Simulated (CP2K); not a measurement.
# PBE/TZV2P-MOLOPT-PBE-GTH (core potential) run of CHCl2F (dichlorofluoromethane)

What is the vertical singlet–triplet gap of CHCl2F (dichlorofluoromethane) at PBE/TZV2P-MOLOPT-PBE-GTH (core potential)? 

The results are computed with CP2K 2026.2.

2 further runs of the same task are left out: 1 that didn't finish, 1 set aside as unsound or not needed.

**The experiment to reproduce.**

NIST CCCBDB quotes, for the gas: dipole moment 1.29 D.

The results are compared with them further down.

## (1) The molecule

CHCl2F: 5 atoms, total charge 0, spin state singlet. SMILES: `FC(Cl)Cl`. The shape is that of a PBE0-D4/def2-TZVP optimisation.

Bond lengths: F1–C2 1.340 Å, C2–Cl3 1.759 Å, C2–Cl4 1.759 Å, C2–H5 1.088 Å. Angles: F1–C2–Cl3 109.4°, F1–C2–Cl4 109.4°, Cl3–C2–Cl4 111.6°, F1–C2–H5 109.7°, Cl3–C2–H5 108.4°, Cl4–C2–H5 108.4°.

## (2) A single-point energy at PBE/TZV2P-MOLOPT-PBE-GTH (core potential)

The input, gas.inp:

```
&GLOBAL
  PROJECT_NAME gas
  RUN_TYPE ENERGY
  PRINT_LEVEL MEDIUM
&END GLOBAL

&FORCE_EVAL
  METHOD Quickstep
  &DFT
    BASIS_SET_FILE_NAME BASIS_MOLOPT_UZH
    POTENTIAL_FILE_NAME POTENTIAL_UZH
    # Quickstep
    &QS
      METHOD GPW
      EPS_DEFAULT 1.0E-10
    &END QS
    # plane-wave cutoff in Ry
    &MGRID
      CUTOFF 400
      REL_CUTOFF 50
      NGRIDS 4
    &END MGRID
    &POISSON
      PERIODIC NONE
      POISSON_SOLVER MULTIPOLE
    &END POISSON
    &SCF
      SCF_GUESS ATOMIC
      EPS_SCF 1.0E-06
      MAX_SCF 30
      &OT
        MINIMIZER DIIS
        PRECONDITIONER FULL_ALL
      &END OT
      &OUTER_SCF
        EPS_SCF 1.0E-06
        MAX_SCF 8
      &END OUTER_SCF
    &END SCF
    &XC
      &XC_FUNCTIONAL PBE
      &END XC_FUNCTIONAL
    &END XC
    &PRINT
      &MOMENTS
        PERIODIC F
        REFERENCE COM
        MAX_MOMENT 1
      &END MOMENTS
      &MO_CUBES
        NLUMO 5
        NHOMO -1
        WRITE_CUBE F
      &END MO_CUBES
      &HIRSHFELD OFF
      &END HIRSHFELD
    &END PRINT
  &END DFT
  # atoms, cell and kinds
  &SUBSYS
    # vacuum box
    &CELL
      ABC 9.6 9 9.4
      PERIODIC NONE
    &END CELL
    &COORD
      UNIT bohr
      F     -1.1160722     0.2503887     2.3251190
      C      0.0120942     0.1878388     0.0580146
      Cl     2.7588112    -1.6758091     0.2398062
      Cl    -2.1172492    -0.9924842    -2.2054994
      H      0.5567133     2.0907930    -0.4960531
    &END COORD
    &TOPOLOGY
      &CENTER_COORDINATES
      &END CENTER_COORDINATES
    &END TOPOLOGY
    &KIND F
      BASIS_SET TZV2P-MOLOPT-PBE-GTH-q7
      POTENTIAL GTH-PBE-q7
    &END KIND
    &KIND C
      BASIS_SET TZV2P-MOLOPT-PBE-GTH-q4
      POTENTIAL GTH-PBE-q4
    &END KIND
    &KIND Cl
      BASIS_SET TZV2P-MOLOPT-PBE-GTH-q7
      POTENTIAL GTH-PBE-q7
    &END KIND
    &KIND H
      BASIS_SET TZV2P-MOLOPT-PBE-GTH-q1
      POTENTIAL GTH-PBE-q1
    &END KIND
  &END SUBSYS
&END FORCE_EVAL
```

The run is started by

```bash
OMP_NUM_THREADS=1 cp2k.psmp -i gas.inp > gas.out 2>&1
```

The log of the run:

```text
CP2K| version string:                                       CP2K version 2026.2
 CP2K| Input file name                                                   gas.inp

 GLOBAL| Basis set file name                                    BASIS_MOLOPT_UZH
 GLOBAL| Potential file name                                       POTENTIAL_UZH
 GLOBAL| Coordinate file name                                      __STD_INPUT__
 GLOBAL| Method name                                                        CP2K
 GLOBAL| Project name                                                        gas
 GLOBAL| Run type                                                         ENERGY
 GLOBAL| FFT library                                                       FFTW3
 GLOBAL| Diagonalization library                                       ScaLAPACK
 GLOBAL| Global print level                                               MEDIUM
 GLOBAL| Total number of message passing processes                             1
 GLOBAL| Number of threads for this process                                    1
 GLOBAL| CPU model name                          Intel(R) Xeon(R) Platinum 8488C

 CELL| Volume [angstrom^3]:                                           812.160000
 CELL| Vector a [angstrom]:       9.600     0.000     0.000   |a| =     9.600000
 CELL| Vector b [angstrom]:       0.000     9.000     0.000   |b| =     9.000000
 CELL| Vector c [angstrom]:       0.000     0.000     9.400   |c| =     9.400000
 CELL| Angle (b,c), alpha [degree]:                                    90.000000
 CELL| Angle (a,c), beta  [degree]:                                    90.000000
 CELL| Angle (a,b), gamma [degree]:                                    90.000000
 CELL| Numerically orthorhombic:                                             YES
 CELL| Periodicity                                                          NONE

 GENERATE|  Preliminary Number of Bonds generated:                             0
 GENERATE|  Achieved consistency in connectivity generation.

 PW_GRID| Information for grid number                                          1
 PW_GRID| Cutoff [a.u.]                                                     34.5
 PW_GRID| spherical cutoff:                                                   NO
 PW_GRID|   Bounds   1              0      49                Points:          50
 PW_GRID|   Bounds   2              0      49                Points:          50
 PW_GRID|   Bounds   3              0      49                Points:          50
 PW_GRID| Volume element (a.u.^3)  0.4385E-01     Volume (a.u.^3)      5480.7274
 PW_GRID| Grid span                                                    HALFSPACE

 DFT| Spin restricted Kohn-Sham (RKS) calculation                            RKS
 DFT| Multiplicity                                                             1
 DFT| Number of spin states                                                    1
 DFT| Charge                                                                   0
 DFT| Self-interaction correction (SIC)                                       NO
 DFT| Cutoffs: density                                              1.000000E-10
 DFT|          gradient                                             1.000000E-10
 DFT|          tau                                                  1.000000E-10
 DFT|          cutoff_smoothing_range                               0.000000E+00
 DFT| XC density smoothing                                                  NONE
 DFT| XC derivatives                                                          PW

 FUNCTIONAL| PBE:

 QS| Method:                                                                 GPW
 QS| Density plane wave grid type                        NON-SPHERICAL FULLSPACE
 QS| Number of grid levels:                                                    4
 QS| Density cutoff [a.u.]:                                                200.0
 QS| Multi grid cutoff [a.u.]: 1) grid level                               200.0
 QS|                           2) grid level                                66.7
 QS|                           3) grid level                                22.2
 QS|                           4) grid level                                 7.4
 QS| Grid level progression factor:                                          3.0
 QS| Relative density cutoff [a.u.]:                                        25.0
 QS| Interaction thresholds: eps_pgf_orb:                                1.0E-05
 QS|                         eps_filter_matrix:                          0.0E+00
 QS|                         eps_core_charge:                            1.0E-12
 QS|                         eps_rho_gspace:                             1.0E-10
 QS|                         eps_rho_rspace:                             1.0E-10
 QS|                         eps_gvg_rspace:                             1.0E-05
 QS|                         eps_ppl:                                    1.0E-02
 QS|                         eps_ppnl:                                   1.0E-07

 ATOMIC KIND INFORMATION

  1. Atomic kind: F                                     Number of atoms:       1

     Orbital Basis Set                                   TZV2P-MOLOPT-PBE-GTH-q7

       Number of orbital shell sets:                                           1
       Number of orbital shells:                                               9
       Number of primitive Cartesian functions:                                5
[... 160 lines left out ...]
  Step     Update method      Time    Convergence         Total energy    Change
[... 1 line left out ...]
  Decoupling Energy:                                               0.0017426272
[... 1 line left out ...]
  Decoupling Energy:                                               0.0016397866
[... 1 line left out ...]
  Decoupling Energy:                                               0.0004206012
[... 1 line left out ...]
  Decoupling Energy:                                               0.0002640421
[... 1 line left out ...]
  Decoupling Energy:                                               0.0000561549
[... 1 line left out ...]
  Decoupling Energy:                                               0.0000886817
[... 1 line left out ...]
  Decoupling Energy:                                               0.0000724453
[... 1 line left out ...]
  Decoupling Energy:                                               0.0000572530
[... 1 line left out ...]
  Decoupling Energy:                                               0.0000656600
     9 OT DIIS     0.15E+00    1.1     0.00076634       -60.4795925676 -2.50E-04
  Decoupling Energy:                                               0.0000645709
    10 OT DIIS     0.15E+00    1.1     0.00033772       -60.4796308160 -3.82E-05
  Decoupling Energy:                                               0.0000636875
    11 OT DIIS     0.15E+00    1.1     0.00013037       -60.4796393476 -8.53E-06
  Decoupling Energy:                                               0.0000643897
    12 OT DIIS     0.15E+00    1.2     0.00008534       -60.4796406241 -1.28E-06
  Decoupling Energy:                                               0.0000637943
    13 OT DIIS     0.15E+00    1.2     0.00005750       -60.4796409895 -3.65E-07
  Decoupling Energy:                                               0.0000641341
    14 OT DIIS     0.15E+00    1.2     0.00002759       -60.4796411556 -1.66E-07
  Decoupling Energy:                                               0.0000640304
    15 OT DIIS     0.15E+00    1.3     0.00002454       -60.4796411901 -3.45E-08
  Decoupling Energy:                                               0.0000640057
    16 OT DIIS     0.15E+00    1.3     0.00001334       -60.4796412079 -1.78E-08
  Decoupling Energy:                                               0.0000640491
    17 OT DIIS     0.15E+00    1.2     0.00000507       -60.4796412150 -7.16E-09
  Decoupling Energy:                                               0.0000640354
    18 OT DIIS     0.15E+00    1.2     0.00000283       -60.4796412166 -1.61E-09
  Decoupling Energy:                                               0.0000640367
    19 OT DIIS     0.15E+00    1.1     0.00000142       -60.4796412172 -5.59E-10
  Decoupling Energy:                                               0.0000640412
    20 OT DIIS     0.15E+00    1.2     0.00000096       -60.4796412173 -1.54E-10

  *** SCF run converged in    20 steps ***

  Electronic density on regular grids:        -26.0000000359       -0.0000000359
  Core density on regular grids:               25.9999999983       -0.0000000017
  Total charge density on r-space grids:       -0.0000000376
  Total charge density g-space grids:          -0.0000000376

  Overlap energy of the core charge distribution:               0.00000035198306
  Self energy of the core charge distribution:               -146.49465189131206
  Core Hamiltonian energy:                                     38.19586243671732
  Hartree energy:                                              60.37223871633611
  Exchange-correlation energy:                                -12.55309083106390

  Total energy:                                               -60.47964121733948

  outer SCF iter =    1 RMS gradient =   0.96E-06 energy =        -60.4796412173
  outer SCF loop converged in   1 iterations or   20 steps

 !-----------------------------------------------------------------------------!
                     Mulliken Population Analysis

 #  Atom  Element  Kind  Atomic population                           Net charge
       1     F        1          7.201317                             -0.201317
       2     C        2          3.488379                              0.511621
       3     Cl       3          7.209464                             -0.209464
       4     Cl       3          7.209259                             -0.209259
       5     H        4          0.891581                              0.108419
 # Total charge                             26.000000                 -0.000000

 !-----------------------------------------------------------------------------!

 ELECTRIC/MAGNETIC MOMENTS
  Reference Point [Bohr]              8.77174698      7.46576632      8.57590011
  Charges
    Electronic=    -26.00000000    Core=    26.00000000    Total=    -0.00000000
  Dipoles are based on the traditional operator.
  Dipole moment [Debye]
    X=  0.3752484E+00 Y=  0.1067423E+01 Z= -0.4447387E+00  Total=      1.2157282

  Eigenvalues of the occupied subspace spin            1
 ---------------------------------------------
      -1.16941812     -0.84240933     -0.78060276     -0.61959244
      -0.51571340     -0.48276904     -0.47387494     -0.36442467
      -0.36388068     -0.31665483     -0.29585858     -0.29293093
      -0.28143656
 Fermi Energy [eV] :   -7.658278

  Using OT eigensolver for additional unoccupied orbitals spin            1
  Lowest Eigenvalues of the unoccupied subspace spin            1
 -----------------------------------------------------
 WARNING : did not converge in ot_eigensolver
 number of iterations          299  exceeded maximum
 current gradient / target gradient   2.6068113407341060E-004  /    1.0000000000000001E-005
      -0.05325791     -0.01357450      0.03549839      0.06095730
       0.13555865

 HOMO - LUMO gap [eV] :    6.209057

 ENERGY| Total FORCE_EVAL ( QS ) energy [hartree]            -60.479641217339477

 MEMORY| Estimated peak process memory [MiB]                                 794

 -------------------------------------------------------------------------------
 ----                             MULTIGRID INFO                            ----
 -------------------------------------------------------------------------------
 count for grid        1:          46592          cutoff [a.u.]          200.00
 count for grid        2:          31670          cutoff [a.u.]           66.67
 count for grid        3:          15556          cutoff [a.u.]           22.22
 count for grid        4:           4457          cutoff [a.u.]            7.41
 total gridlevel count  :          98275

 -------------------------------------------------------------------------------
 -                                                                             -
 -                                T I M I N G                                  -
 -                                                                             -
 -------------------------------------------------------------------------------
 SUBROUTINE                       CALLS  ASD         SELF TIME        TOTAL TIME
                                MAXIMUM       AVERAGE  MAXIMUM  AVERAGE  MAXIMUM
 CP2K                                 1  1.0    0.098    0.098   25.738   25.738
 qs_energies                          1  2.0    0.000    0.000   25.257   25.257
 scf_env_do_scf                       1  3.0    0.000    0.000   23.659   23.659
 scf_env_do_scf_inner_loop           20  4.0    0.002    0.002   22.580   22.580
 qs_ks_update_qs_env                 21  5.0    0.000    0.000   20.246   20.246
 rebuild_ks_matrix                   20  6.0    0.000    0.000   20.244   20.244
 qs_ks_build_kohn_sham_matrix        20  7.0    0.004    0.004   20.244   20.244
 qs_vxc_create                       20  8.0    0.001    0.001   15.289   15.289
 xc_vxc_pw_create                    20  9.0    0.230    0.230   15.288   15.288
 fft_wrap_pw1pw2                    346 10.3    0.007    0.007   12.305   12.305
 fft_wrap_pw1pw2_200                223 11.8    0.279    0.279   11.950   11.950
 xc_rho_set_and_dset_create          20 10.0    0.213    0.213    9.309    9.309
 xc_pw_derive                       120 11.0    0.002    0.002    8.031    8.031
 fft3d_s                            347 12.3    5.875    5.875    5.894    5.894
 xc_pw_divergence                    20 10.0    0.001    0.001    5.599    5.599
 -------------------------------------------------------------------------------

 -------------------------------------------------------------------------------
```

Run time: 27 s. Hardware: 1 thread of Intel Xeon Platinum 8488C (Sapphire Rapids), shared host; peak memory 0.77 GiB.

(Continued in part 2 of 2.)
